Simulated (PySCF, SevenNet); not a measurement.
For zinc-blende GaP, the machine-learned potential SevenNet-l3i5 (trained on PBE and PBE+U data) gives:

| Item | Value |
|---|---|
| lattice constant a | 5.505 Å |
| bulk modulus B0 | 72.5 GPa |

**Question.** What does PBE (PySCF, GTH pseudopotentials, Gaussian basis) give for the same quantities?

**Answer.** 
- lattice constant a: 5.520 Å, uncertain by about 0.02 Å from basis and k-mesh (0.3 % higher, which is within that uncertainty, so the two levels agree)
- bulk modulus: 76.7 GPa, uncertain by about 2.3 GPa (increases by 5.8 %)

For comparison: lattice constant a 5.439 Å (measured, static lattice: zero-point anharmonic expansion removed; as tabulated in Mejia-Rodriguez and Trickey (2018), arXiv:1807.09216); bulk modulus 89.6 GPa (measured, 0 K value with the zero-point phonon effect removed; as tabulated in Mejia-Rodriguez and Trickey (2018), arXiv:1807.09216).

Changes are worked out from the printed values.

Unless a cell is named, each level is at its own relaxed cell (SevenNet-l3i5 20.86, PBE 21.02 Å³/atom).
